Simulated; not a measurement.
**CHBS (triplet): correlated methods under varied settings**

Aim: run CHBS (triplet) at one geometry under a spread of methods and options, and see what each costs and gives.

Program: an electronic-structure code, Gaussian basis. Level of theory: the settings change from run to run. These are calculated values, not measurements.

26 further runs of the same task are left out: 11 that didn't finish, 15 set aside as unsound or not needed. Runs told in other sessions of the task aren't counted.

### Step 1. The geometry

The geometry is a PBE0/def2-TZVP stationary point (not a proven minimum).

4 atoms, charge 0, spin multiplicity 3.

Atoms are counted from 1 here; the program's logs count them from 0.

Bond lengths: B1–C2 1.415 Å, B1–S3 1.834 Å, C2–S3 1.766 Å, C2–H4 1.076 Å. Angles: C2–B1–S3 64.4°, B1–C2–S3 69.4°, B1–C2–H4 162.5°, S3–C2–H4 128.1°, B1–S3–C2 46.2°.

### Step 2. HF (UHF)/6-31G

in.yaml

```yaml
crystal:
  periodic: [false, false, false]
  atoms:
    - {symbol: B, position_ang: [0.000000, -0.940798, 0.805566]}
    - {symbol: C, position_ang: [0.000000, 0.456437, 1.026812]}
    - {symbol: S, position_ang: [0.000000, 0.101630, -0.703595]}
    - {symbol: H, position_ang: [0.000000, 1.418810, 1.507124]}
basis:
  gaussian: {orbitals: 6-31G}
magnetization: {spin_polarized: true, initial_magnetization: 2}
hamiltonian: {xc: hf}
output: {forces: true, orbitals: {seedname: orbitals}}
```

The run is started by

```
$ dft run in.yaml --threads 1 --pin off --events-out ev --progress --plain --max-ram 2393MiB
```

Output:

```text
Functional definition: HF
  name "HF"
  cite "Fock, Z. Phys. 61, 126 (1930) doi:10.1007/BF01340294"
  parent pbe
  exchange = exact_x
  correlation = 0
425 factors; integrals over basis functions are off by at most 2.3e-4 eV
mean field evaluation 1: about -12528.0838 eV, gradient 1.0e1 eV
mean field evaluation 2: about -12528.1763 eV, gradient 1.1e1 eV
mean field evaluation 4: about -12529.5119 eV, gradient 2.1e0 eV
mean field evaluation 8: about -12529.5943 eV, gradient 2.5e-1 eV
mean field evaluation 16: about -12529.5975 eV, gradient 1.7e-5 eV
mean field -12529.59754230 eV, -460.4542168132 hartree, gradient 1.7e-5 eV, S^2 2.019000; 0 other end points of the search recorded, 0 dependent functions left out
the calculation of the forces begins
reference -12529.59754230 eV, -460.4542168132 hartree; 15, 13 occupied and 18, 20 virtual orbitals, 425 factors
Total energy: -12529.59754230 eV, -460.4542168132 hartree
Atom 0 at     0.000000    -0.940798     0.805566 Å, force     0.000000    -1.430420     1.125685 eV/Å
Atom 1 at     0.000000     0.456437     1.026812 Å, force    -0.000000     1.757613     2.234297 eV/Å
Atom 2 at     0.000000     0.101630    -0.703595 Å, force     0.000000     0.283120    -3.294785 eV/Å
Atom 3 at     0.000000     1.418810     1.507124 Å, force     0.000000    -0.610313    -0.065197 eV/Å
Dipole moment:     0.000000     0.060647     0.265259 e Å
```

It took 0.43 s on 1 thread of AMD EPYC 7B13, shared host.

From the report: ⟨S²⟩ of the determinant 2.019 (pure triplet: 2.00).

### Step 3. CASCI(2,3)/6-31G

in.yaml: that of step 2 with these lines changed.

```diff
@@ -9,4 +9,3 @@
   gaussian: {orbitals: 6-31G}
-magnetization: {spin_polarized: true, initial_magnetization: 2}
-hamiltonian: {xc: hf}
-output: {forces: true, orbitals: {seedname: orbitals}}
+magnetization: {spin_polarized: false, initial_magnetization: 2}
+correlation: {active_space: {window: {electrons: 2, orbitals: 3}, fixed_orbitals: true}}
```

Launched as before.

Output:

```text
Functional definition: HF
  name "HF"
  cite "Fock, Z. Phys. 61, 126 (1930) doi:10.1007/BF01340294"
  parent pbe
  exchange = exact_x
  correlation = 0
425 factors; integrals over basis functions are off by at most 2.3e-4 eV
mean field evaluation 1: about -12528.0848 eV, gradient 1.3e1 eV
mean field evaluation 2: about -12528.1755 eV, gradient 1.3e1 eV
mean field evaluation 4: about -12529.4381 eV, gradient 2.3e0 eV
mean field evaluation 8: about -12529.4777 eV, gradient 2.3e-1 eV
mean field evaluation 16: about -12529.4800 eV, gradient 1.3e-5 eV
mean field -12529.48004009 eV, -460.4498986868 hartree, gradient 2.0e-6 eV, S^2 2.000000; 0 other end points of the search recorded, 0 dependent functions left out
reference -12529.48004009 eV, -460.4498986868 hartree; 15, 13 occupied and 18, 20 virtual orbitals, 425 factors
state -12529.48004009 eV, -460.4498986868 hartree
Total energy: -12529.48004009 eV, -460.4498986868 hartree
```

Wall time 0.27 s (1 thread of AMD EPYC 7B13, shared host).

From the report: 4 determinants; active occupations 1.00, 1.00, 0.00. With so small a space the active step adds no correlation: the energy is the mean field's.

### Step 4. CASSCF(4,5)/6-31G

in.yaml: that of step 3 with these lines changed.

```diff
@@ -10,2 +10,3 @@
 magnetization: {spin_polarized: false, initial_magnetization: 2}
-correlation: {active_space: {window: {electrons: 2, orbitals: 3}, fixed_orbitals: true}}
+correlation: {active_space: {window: {electrons: 4, orbitals: 5}}}
+output: {forces: true}
```

The command is unchanged.

Output:

```text
Functional definition: HF
  name "HF"
  cite "Fock, Z. Phys. 61, 126 (1930) doi:10.1007/BF01340294"
  parent pbe
  exchange = exact_x
  correlation = 0
425 factors; integrals over basis functions are off by at most 2.3e-4 eV
mean field evaluation 1: about -12528.0848 eV, gradient 1.3e1 eV
mean field evaluation 2: about -12528.1755 eV, gradient 1.3e1 eV
mean field evaluation 4: about -12529.4381 eV, gradient 2.3e0 eV
mean field evaluation 8: about -12529.4777 eV, gradient 2.3e-1 eV
mean field evaluation 16: about -12529.4800 eV, gradient 1.3e-5 eV
mean field -12529.48004009 eV, -460.4498986868 hartree, gradient 2.0e-6 eV, S^2 2.000000; 0 other end points of the search recorded, 0 dependent functions left out
reference -12529.48004009 eV, -460.4498986868 hartree; 15, 13 occupied and 18, 20 virtual orbitals, 425 factors
state -12530.12124058 eV, -460.4734623702 hartree
the calculation of the forces begins
Total energy: -12530.12124058 eV, -460.4734623702 hartree
Atom 0 at     0.000000    -0.940798     0.805566 Å, force    -0.000000    -1.531838     0.932556 eV/Å
Atom 1 at     0.000000     0.456437     1.026812 Å, force     0.000000     2.253338     2.961664 eV/Å
Atom 2 at     0.000000     0.101630    -0.703595 Å, force    -0.000000    -0.058711    -3.927220 eV/Å
Atom 3 at     0.000000     1.418810     1.507124 Å, force     0.000000    -0.662789     0.033000 eV/Å
Dipole moment:     0.000000     0.060608     0.279315 e Å
```

It took 0.85 s on 1 thread of AMD EPYC 7B13, shared host.

From the report: 100 determinants; active occupations 1.97, 1.00, 0.99, 0.03, 0.01.

### Step 5. CCSD(T) on UHF/cc-pVDZ

in.yaml: that of step 4 with these lines changed.

```diff
@@ -8,5 +8,4 @@
 basis:
-  gaussian: {orbitals: 6-31G}
-magnetization: {spin_polarized: false, initial_magnetization: 2}
-correlation: {active_space: {window: {electrons: 4, orbitals: 5}}}
-output: {forces: true}
+  gaussian: {orbitals: cc-pVDZ}
+magnetization: {spin_polarized: true, initial_magnetization: 2}
+correlation: {method: ccsd_t, electrons: valence}
```

The command is unchanged.

Output:

```text
Functional definition: HF
  name "HF"
  cite "Fock, Z. Phys. 61, 126 (1930) doi:10.1007/BF01340294"
  parent pbe
  exchange = exact_x
  correlation = 0
501 factors; integrals over basis functions are off by at most 1.2e-3 eV
mean field evaluation 1: about -12530.5906 eV, gradient 1.3e1 eV
mean field evaluation 2: about -12530.7225 eV, gradient 1.3e1 eV
mean field evaluation 4: about -12532.2778 eV, gradient 2.9e0 eV
mean field evaluation 8: about -12532.4041 eV, gradient 2.0e-1 eV
mean field evaluation 16: about -12532.4059 eV, gradient 2.4e-6 eV
mean field evaluation 32: about -12529.1031 eV, gradient 2.8e0 eV
mean field -12532.40588529 eV, -460.5574215144 hartree, gradient 2.4e-6 eV, S^2 2.028014; 1 other end points of the search recorded, 0 dependent functions left out
determinant -12532.40588529 eV, -460.5574215144 hartree, with singles and doubles -12541.41641685 eV, -460.8885524418 hartree
determinant -12528.96027111 eV, -460.4307975290 hartree, with singles and doubles -12537.74520467 eV, -460.7536378825 hartree
7 core orbitals not correlated: weight in the atoms' cores, before any rotation towards them, 1.000 or more for the frozen orbitals, at most 0.000 for the correlated occupied ones
reference -12532.40588529 eV, -460.5574215144 hartree; 8, 6 occupied and 36, 38 virtual orbitals, 501 factors
second order -8.27964704 eV of doubles, -0.00000000 eV of singles
cycle   1  -9.01048991 eV  change    4.2e-5 eV  update   1.9e-3
cycle   2  -9.01103570 eV  change   -5.5e-4 eV  update   1.3e-3
cycle   3  -9.01078459 eV  change    2.5e-4 eV  update   6.7e-4
cycle   4  -9.01086875 eV  change   -8.4e-5 eV  update   2.6e-4
cycle   5  -9.01130880 eV  change   -4.4e-4 eV  update   8.2e-5
cycle   6  -9.01140130 eV  change   -9.2e-5 eV  update   3.1e-5
cycle   7  -9.01137120 eV  change    3.0e-5 eV  update   1.4e-5
cycle   8  -9.01136475 eV  change    6.4e-6 eV  update   4.4e-6
perturbative correction -0.40195721 eV, -0.0147716551 hartree
Total energy: -12541.81920724 eV, -460.9033547158 hartree
```

Run time: 2.6 s. Hardware: 1 thread of AMD EPYC 7B13, shared host.

From the report: ⟨S²⟩ of the determinant 2.028 (pure triplet: 2.00); correlation -9.4133 eV; T1 0.024; largest double amplitude 0.04.

### Step 6. CISD/cc-pVDZ

in.yaml: that of step 5 with these lines changed.

```diff
@@ -9,3 +9,5 @@
   gaussian: {orbitals: cc-pVDZ}
-magnetization: {spin_polarized: true, initial_magnetization: 2}
-correlation: {method: ccsd_t, electrons: valence}
+magnetization: {spin_polarized: false, initial_magnetization: 2}
+correlation: {active_space: {ras: {orbitals: [6, 2, 36], electrons: 14, max_holes: 2, max_particles: 2}, fixed_orbitals: true}}
+scf: {lower_state_search: off}
+output: {forces: true}
```

Launched as before.

Output:

```text
Functional definition: HF
  name "HF"
  cite "Fock, Z. Phys. 61, 126 (1930) doi:10.1007/BF01340294"
  parent pbe
  exchange = exact_x
  correlation = 0
these checks for a lower state are left out or cut short: starts, cluster_reference, orbital_swaps, neighbouring_geometries, increment
501 factors; integrals over basis functions are off by at most 1.2e-3 eV
mean field evaluation 1: about -12530.6558 eV, gradient 1.5e1 eV
mean field evaluation 2: about -12530.7856 eV, gradient 1.5e1 eV
mean field evaluation 4: about -12532.1208 eV, gradient 3.7e0 eV
mean field evaluation 8: about -12532.2070 eV, gradient 3.1e-1 eV
mean field evaluation 16: about -12532.2081 eV, gradient 2.9e-6 eV
mean field -12532.20810137 eV, -460.5501530895 hartree, gradient 2.9e-6 eV, S^2 2.000000; 0 other end points of the search recorded, 0 dependent functions left out
reference -12532.20810137 eV, -460.5501530895 hartree; 15, 13 occupied and 36, 38 virtual orbitals, 501 factors
state -12540.48671947 eV, -460.8543866934 hartree
the calculation of the forces begins
Total energy: -12540.48671947 eV, -460.8543866934 hartree
Atom 0 at     0.000000    -0.940798     0.805566 Å, force    -0.000000    -0.892482     0.413214 eV/Å
Atom 1 at     0.000000     0.456437     1.026812 Å, force     0.000000     0.372362     0.357147 eV/Å
Atom 2 at     0.000000     0.101630    -0.703595 Å, force     0.000000     0.255523    -0.911888 eV/Å
Atom 3 at     0.000000     1.418810     1.507124 Å, force     0.000000     0.264598     0.141527 eV/Å
Dipole moment:    -0.000000     0.182182     0.048940 e Å
Checks for a lower state left out: starts, cluster_reference, orbital_swaps, neighbouring_geometries, increment
```

Run time: 14 s. Hardware: 1 thread of AMD EPYC 7B13, shared host.

From the report: 204,058 determinants.

### Step 7. MP2 on ROHF/STO-3G

in.yaml

```yaml
crystal:
  periodic: [false, false, false]
  atoms:
    - {symbol: B, position_ang: [0.000000, -0.940798, 0.805566]}
    - {symbol: C, position_ang: [0.000000, 0.456437, 1.026812]}
    - {symbol: S, position_ang: [0.000000, 0.101630, -0.703595]}
    - {symbol: H, position_ang: [0.000000, 1.418810, 1.507124]}
basis:
  gaussian: {orbitals: STO-3G}
magnetization: {spin_polarized: false, initial_magnetization: 2}
hamiltonian: {pseudopotentials: {relativity: none}}
correlation: {method: mp2, electrons: outside_noble_gas}
```

Launched as before.

Output:

```text
Functional definition: HF
  name "HF"
  cite "Fock, Z. Phys. 61, 126 (1930) doi:10.1007/BF01340294"
  parent pbe
  exchange = exact_x
  correlation = 0
243 factors; integrals over basis functions are off by at most 6.7e-5 eV
mean field evaluation 1: about -12389.9276 eV, gradient 1.3e1 eV
mean field evaluation 2: about -12389.9771 eV, gradient 1.2e1 eV
mean field evaluation 4: about -12391.4591 eV, gradient 2.4e0 eV
mean field evaluation 8: about -12391.5284 eV, gradient 1.9e-4 eV
mean field evaluation 16: about -12391.4401 eV, gradient 1.0e0 eV
mean field -12391.52768356 eV, -455.3802430916 hartree, gradient 2.2e-6 eV, S^2 2.000000; 2 other end points of the search recorded, 0 dependent functions left out
mean field evaluation 32: about -12391.6242 eV, gradient 2.0e-4 eV
7 core orbitals not correlated: weight in the atoms' cores, before any rotation towards them, 1.000 or more for the frozen orbitals, at most 0.000 for the correlated occupied ones
reference -12391.52768356 eV, -455.3802430916 hartree; 8, 6 occupied and 5, 7 virtual orbitals, 243 factors
second order -3.34344345 eV of doubles, -0.03969323 eV of singles
Total energy: -12394.91082024 eV, -455.5045710714 hartree
```

It took 0.18 s on 1 thread of AMD EPYC 7B13, shared host.

(Continued in part 2 of 2.)
